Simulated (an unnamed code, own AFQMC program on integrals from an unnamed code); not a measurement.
# NHO (singlet): AFQMC on the coupled-cluster ladder at scale of all distances = 1.140, cc-pVDZ, part 2 of 2

unnamed code, Gaussian basis, and an in-house AFQMC program on its integrals; all values are calculated; cc-pVDZ, frozen cores.

## 14. UHF

The input, in.yaml:

```yaml
crystal:
  periodic: [false, false, false]
  atoms:
    - {symbol: N, position_ang: [0.000000, -0.152664, 0.670875]}
    - {symbol: O, position_ang: [0.000000, 0.076202, -0.666109]}
    - {symbol: H, position_ang: [0.000000, 0.911895, 1.250680]}
basis:
  gaussian: {orbitals: cc-pVDZ}
magnetization: {spin_polarized: true, initial_magnetization: 0}
hamiltonian: {xc: hf}
output: {orbitals: {seedname: orbitals}}
```

Command:

```bash
$ dft run in.yaml --threads 1 --pin off --events-out ev --progress --plain --max-ram 1382MiB
```

The program printed:

```text
Functional definition: HF
  name "HF"
  cite "Fock, Z. Phys. 61, 126 (1930) doi:10.1007/BF01340294"
  parent pbe
  exchange = exact_x
  correlation = 0
313 factors; integrals over basis functions are off by at most 1.5e-3 eV
mean field evaluation 1: about -3528.4175 eV, gradient 2.0e1 eV
mean field evaluation 2: about -3528.4203 eV, gradient 2.0e1 eV
mean field evaluation 4: about -3530.2120 eV, gradient 1.7e0 eV
mean field evaluation 8: about -3530.2419 eV, gradient 9.9e-4 eV
mean field evaluation 16: about -3531.0721 eV, gradient 3.0e0 eV
mean field evaluation 32: about -3531.1845 eV, gradient 1.9e-1 eV
mean field evaluation 64: about -3531.0247 eV, gradient 5.9e-1 eV
mean field evaluation 96: about -3531.1844 eV, gradient 7.5e-2 eV
mean field evaluation 128: about -3530.2417 eV, gradient 9.9e-2 eV
mean field -3531.18888996 eV, -129.7687981803 hartree, gradient 7.6e-6 eV, S^2 0.696494; 7 other end points of the search recorded, 0 dependent functions left out
reference -3531.18888996 eV, -129.7687981803 hartree; 8, 8 occupied and 25, 25 virtual orbitals, 313 factors
Total energy: -3531.18888996 eV, -129.7687981803 hartree
```

It took 0.42 s on 1 thread of Arm Neoverse V1, shared host.

From the report: ⟨S²⟩ of the determinant 0.696 (pure singlet: 0.00). The determinant is far from a pure spin state, so its energy mixes those of several spin states (harmless only where they are near-degenerate, as at dissociation).

## 15. CCSD(T) on UHF

in.yaml: that of step 14 with these lines changed.

```diff
@@ -9,3 +9,2 @@
 magnetization: {spin_polarized: true, initial_magnetization: 0}
-hamiltonian: {xc: hf}
-output: {orbitals: {seedname: orbitals}}
+correlation: {method: ccsd_t, electrons: outside_noble_gas, hamiltonian_folder: ham}
```

Launched as before.

The program printed, cut to the lines that bear on the results:

```text
Functional definition: HF
  name "HF"
  cite "Fock, Z. Phys. 61, 126 (1930) doi:10.1007/BF01340294"
  parent pbe
[...]
313 factors; integrals over basis functions are off by at most 1.5e-3 eV
[...]
mean field -3531.18888996 eV, -129.7687981803 hartree, gradient 1.5e-6 eV, S^2 0.696494; 12 other end points of the search recorded, 0 dependent functions left out
determinant -3531.18888996 eV, -129.7687981803 hartree, with singles and doubles -3540.78282877 eV, -130.1213689286 hartree
determinant -3531.02868875 eV, -129.7629108945 hartree, with singles and doubles -3539.94774136 eV, -130.0906800321 hartree
determinant -3530.24190783 eV, -129.7339972287 hartree, with singles and doubles -3540.89163482 eV, -130.1253674770 hartree
2 core orbitals not correlated: weight in the atoms' cores, before any rotation towards them, 1.000 or more for the frozen orbitals, at most 0.000 for the correlated occupied ones
reference -3531.18888996 eV, -129.7687981803 hartree; 6, 6 occupied and 25, 25 virtual orbitals, 313 factors
second order -8.12979120 eV of doubles, -0.00000000 eV of singles
cycle   1  -9.59908430 eV  change   -5.1e-3 eV  update   8.2e-3
[...]
cycle  11  -9.67236275 eV  change   -3.0e-6 eV  update   5.6e-6
perturbative correction -0.41587715 eV, -0.0152832033 hartree
Total energy: -3541.27712986 eV, -130.1395341584 hartree
```

Wall time 2.6 s (1 thread of Arm Neoverse V1, shared host).

From the report: ⟨S²⟩ of the determinant 0.696 (pure singlet: 0.00); correlation -10.0882 eV; T1 0.092; largest double amplitude 0.25. The determinant is far from a pure spin state, so its energy mixes those of several spin states (harmless only where they are near-degenerate, as at dissociation).

This run also writes the integrals to the folder ham.

## 16. CCSDT(Q) on UHF

in.yaml: that of step 15 with these lines changed.

```diff
@@ -9,2 +9,2 @@
 magnetization: {spin_polarized: true, initial_magnetization: 0}
-correlation: {method: ccsd_t, electrons: outside_noble_gas, hamiltonian_folder: ham}
+correlation: {method: ccsdt_q, electrons: outside_noble_gas}
```

The command is unchanged.

The program printed, cut to the lines that bear on the results:

```text
Functional definition: HF
  name "HF"
  cite "Fock, Z. Phys. 61, 126 (1930) doi:10.1007/BF01340294"
  parent pbe
[...]
569 factors; integrals over basis functions are off by at most 1.8e-7 eV
[...]
mean field -3531.18892590 eV, -129.7687995012 hartree, gradient 1.6e-6 eV, S^2 0.696495; 12 other end points of the search recorded, 0 dependent functions left out
determinant -3531.18892590 eV, -129.7687995012 hartree, with singles and doubles -3540.78286579 eV, -130.1213702888 hartree
determinant -3531.02873987 eV, -129.7629127730 hartree, with singles and doubles -3539.94779380 eV, -130.0906819595 hartree
determinant -3530.24193705 eV, -129.7339983025 hartree, with singles and doubles -3540.89167072 eV, -130.1253687964 hartree
2 core orbitals not correlated: weight in the atoms' cores, before any rotation towards them, 1.000 or more for the frozen orbitals, at most 0.000 for the correlated occupied ones
reference -3531.18892590 eV, -129.7687995012 hartree; 6, 6 occupied and 25, 25 virtual orbitals, 569 factors
second order -8.12981458 eV of doubles, -0.00000000 eV of singles
cycle   1  -8.49857353 eV  change   -3.7e-1 eV  update   1.1e-1
[...]
cycle  28  -10.17644158 eV  change    2.3e-7 eV  update   1.4e-7
perturbative correction -0.08665594 eV, -0.0031845472 hartree
Total energy: -3541.45202343 eV, -130.1459613786 hartree
```

Wall time 18 s (1 thread of Arm Neoverse V1, shared host); peak memory 0.27 GiB.

From the report: ⟨S²⟩ of the determinant 0.696 (pure singlet: 0.00); correlation -10.2631 eV; T1 0.105; largest double amplitude 0.32. The determinant is far from a pure spin state, so its energy mixes those of several spin states (harmless only where they are near-degenerate, as at dissociation).

## 17. Phaseless AFQMC, CISD trial on UHF

It reads the integrals that the CCSD(T) run on this determinant wrote.

Command:

```bash
$ afqmc ham --method phaseless --trial cisd --walkers 90 --populations 1 --least-time 40 --time-step 0.005 --steps-per-block 50 --equilibration-blocks 28 --max-blocks 300 --target-error 0.00042 --factor-cut 1e-05 --start spin_pure --seed 6802 --release-times 0.24,0.51,0.99,1.62,2.4 --release-step 0.03 --release-every 4 --taylor-order 6
```

The program printed:

```text
orbitals 31  electrons 6 6  factors 226 of 313
reference energy -129.76879818 Eh
CCSD correlation -0.35545267 Eh in 15 cycles, weight of the determinant in the CISD state 0.6817
energy of the start -130.051577 Eh
 block  time / (1/Eh)  mean weight  energy / Eh
     1     0.250  0.9997  -130.098612
     2     0.500  0.9989  -130.125338
     3     0.750  0.9997  -130.151001
     4     1.000  0.9997  -130.164168
     5     1.250  0.9992  -130.140862
     6     1.500  0.9998  -130.145167
     7     1.750  1.0002  -130.147295
     8     2.000  1.0014  -130.147538
     9     2.250  0.9967  -130.155014
    10     2.500  1.0016  -130.137131
    17     4.250  1.0002  -130.132808
    25     6.250  0.9999  -130.129152
    33     8.250  1.0025  -130.153209
    41    10.250  0.9975  -130.129910
    49    12.250  0.9979  -130.135024
    57    14.250  0.9955  -130.151747
    65    16.250  0.9980  -130.140678
    73    18.250  0.9987  -130.139021
    81    20.250  0.9984  -130.168466
    89    22.250  1.0004  -130.125839
    97    24.250  0.9992  -130.163533
   105    26.250  1.0013  -130.144144
   113    28.250  0.9994  -130.144821
   121    30.250  1.0013  -130.142814
   129    32.250  1.0016  -130.142541
   137    34.250  0.9977  -130.136036
   145    36.250  1.0010  -130.163838
   153    38.250  1.0037  -130.132946
   161    40.250  1.0006  -130.138794
   169    42.250  1.0005  -130.123654
   177    44.250  1.0013  -130.158621
   185    46.250  0.9991  -130.153273
   193    48.250  0.9996  -130.142318
   201    50.250  1.0026  -130.145210
   209    52.250  1.0022  -130.133713
   217    54.250  0.9990  -130.142059
   225    56.250  0.9978  -130.135121
   233    58.250  0.9970  -130.171774
   241    60.250  1.0016  -130.135359
   249    62.250  1.0020  -130.150656
   257    64.250  1.0007  -130.144340
   265    66.250  0.9972  -130.119941
   273    68.250  0.9959  -130.166030
   281    70.250  1.0020  -130.161819
   289    72.250  0.9969  -130.144709
   297    74.250  1.0000  -130.127842
   305    76.250  0.9976  -130.128452
   313    78.250  1.0013  -130.142109
   321    80.250  0.9979  -130.163096
blocks merged  error / Eh  count
     1  0.000664  300
     2  0.000816  150
     4  0.000964  75
     8  0.000944  37
    16  0.000794  18
    32  0.000790  9
released: time / (1/Eh)  energy / Eh  error  mean overlap
  0.24  -130.143746  0.001082  1.0042
  0.51  -130.146683  0.001160  0.9978
  0.99  -130.146224  0.001371  0.9889
  1.62  -130.146226  0.001958  0.9779
  2.40  -130.147501  0.002438  0.9903
energy -130.143873 +/- 0.000944 Eh
```

Energy -3541.3952 ± 0.0257 eV. Caveats: constraint bias not in the error; error above the target.

## 18. Phaseless AFQMC, CISD trial on UHF (settings varied)

It reads the integrals that the CCSD(T) run on this determinant wrote.

Command:

```bash
$ afqmc ham --method phaseless --trial cisd --walkers 160 --populations 1 --least-time 40 --time-step 0.04 --steps-per-block 50 --equilibration-blocks 3 --max-blocks 20 --target-error 0.00084 --factor-cut 1e-06 --start determinant --seed 9896 --release-times 0.2,0.4 --release-step 0.05 --release-every 1 --taylor-order 4
```

The program printed:

```text
orbitals 31  electrons 6 6  factors 257 of 313
reference energy -129.76879818 Eh
CCSD correlation -0.35545275 Eh in 15 cycles, weight of the determinant in the CISD state 0.6817
energy of the start -130.124251 Eh
 block  time / (1/Eh)  mean weight  energy / Eh
     1     2.000  0.9877  -130.135593
     2     4.000  1.0031  -130.136794
     3     6.000  1.0005  -130.130333
     4     8.000  1.0074  -130.131776
     5    10.000  1.0180  -130.153947
     6    12.000  1.0031  -130.141883
     7    14.000  0.9863  -130.150507
     8    16.000  1.0061  -130.144591
     9    18.000  1.0048  -130.147634
    10    20.000  1.0085  -130.146784
    11    22.000  0.9964  -130.156107
    12    24.000  1.0041  -130.137835
    13    26.000  0.9960  -130.142325
    14    28.000  1.0027  -130.142497
    15    30.000  0.9807  -130.151035
    16    32.000  1.0008  -130.139699
    17    34.000  1.0163  -130.143512
    18    36.000  0.9916  -130.143656
    19    38.000  0.9993  -130.138554
    20    40.000  0.9954  -130.154779
    21    42.000  1.0092  -130.145670
    22    44.000  0.9938  -130.132569
    23    46.000  1.0079  -130.140947
blocks merged  error / Eh  count
     1  0.001504  20
     2  0.001459  10
released: time / (1/Eh)  energy / Eh  error  mean overlap
  0.20  -130.143209  0.001499  1.0059
  0.40  -130.143206  0.001359  0.9993
energy -130.144307 +/- 0.001504 Eh
```

Energy -3541.4070 ± 0.0409 eV. The run doesn't count as converged. Caveats: constraint bias not in the error; error not settled; error above the target.

## 19. Free-projection AFQMC, CISD trial on UHF (settings varied)

It reads the integrals that the CCSD(T) run on this determinant wrote.

Command:

```bash
$ afqmc ham --method free --trial cisd --walkers 50 --time-step 0.08 --max-blocks 120 --target-error 0.00084 --factor-cut 0.001 --seed 9125 --times 0.0,0.48,0.96,2.0,3.04,4.0 --taylor-order 6
```

The program printed:

```text
orbitals 31  electrons 6 6  factors 160 of 313
reference energy -129.76879818 Eh
CCSD correlation -0.35542524 Eh in 15 cycles, weight of the determinant in the CISD state 0.6818
repeat  energy at the last time / Eh  error
    10  -130.155320  0.008389
    20  -130.160137  0.005694
    30  -130.152443  0.007619
    40  -130.150979  0.006215
    50  -130.150171  0.005323
    60  -130.148376  0.004460
    70  -130.145356  0.004148
    80  -130.144828  0.003753
    90  -130.144668  0.003461
   100  -130.143914  0.003238
   110  -130.144729  0.003087
   120  -130.145811  0.003052
time / (1/Eh)  energy / Eh  error  mean overlap
  0.00  -130.124537  0.000749  1.4680
  0.48  -130.141218  0.000945  1.4483
  0.96  -130.141915  0.000984  1.4556
  2.00  -130.143561  0.001603  1.4847
  3.04  -130.147973  0.003115  1.4799
  4.00  -130.145811  0.003052  1.4971
energy -130.145811 +/- 0.003052 Eh
```

Hardware: 1 thread of Arm Neoverse V1, shared host.

Energy -3541.4479 ± 0.0830 eV. The run doesn't count as converged. Caveats: remainder of the start not in the error; start is not spin pure; error above the target.

## 20. All levels side by side

On the RHF determinant, counted from CCSDT(Q) (a yardstick, not exact):

```csv
level,energy (eV),from CCSDT(Q) (meV),statistical error (meV)
HF,-3530.2419,+11203.7,
MP2,-3540.7663,+679.3,
CCSD,-3540.8903,+555.3,
CCSD(T),-3541.3653,+80.3,
CCSDT(Q),-3541.4456,0.0,
"Phaseless AFQMC, CISD trial, step 0.005, 90 walkers",-3541.3993,+46.3,32.3
```

On the UHF determinant, counted from CCSDT(Q) (a yardstick, not exact):

```csv
level,energy (eV),from CCSDT(Q) (meV),statistical error (meV)
HF,-3531.1889,+10263.1,
MP2,-3539.3187,+2133.3,
CCSD,-3540.8613,+590.8,
CCSD(T),-3541.2771,+174.9,
CCSDT(Q),-3541.4520,0.0,
"Phaseless AFQMC, CISD trial, step 0.005, 90 walkers",-3541.3952,+56.8,25.7
```

The functionals' totals stand on their own zeros and serve differences with other points: PBE -3546.204 eV; r2SCAN -3547.865 eV; PBE0 -3545.667 eV; B3LYP -3549.611 eV; wB97M-V -3548.476 eV; B2PLYP -3546.312 eV.

## 21. Summary of results

This closing draws on all 2 parts.

| quantity | value |
| --- | --- |
| CCSD(T) on RHF from CCSDT(Q) | +80.3 meV |
| Phaseless AFQMC, CISD trial on RHF from CCSDT(Q) | +46.3 ± 32.3 meV |
| CCSD(T) on UHF from CCSDT(Q) | +174.9 meV |
| Phaseless AFQMC, CISD trial on UHF from CCSDT(Q) | +56.8 ± 25.7 meV |

**Reading.** On RHF the phaseless walk with the CISD trial lies +46.3 meV from CCSDT(Q), within three error bars. On UHF the phaseless walk with the CISD trial lies +56.8 meV from CCSDT(Q), within three error bars. Error bars are statistical and leave out the constraint, the time step and what remains of the start.
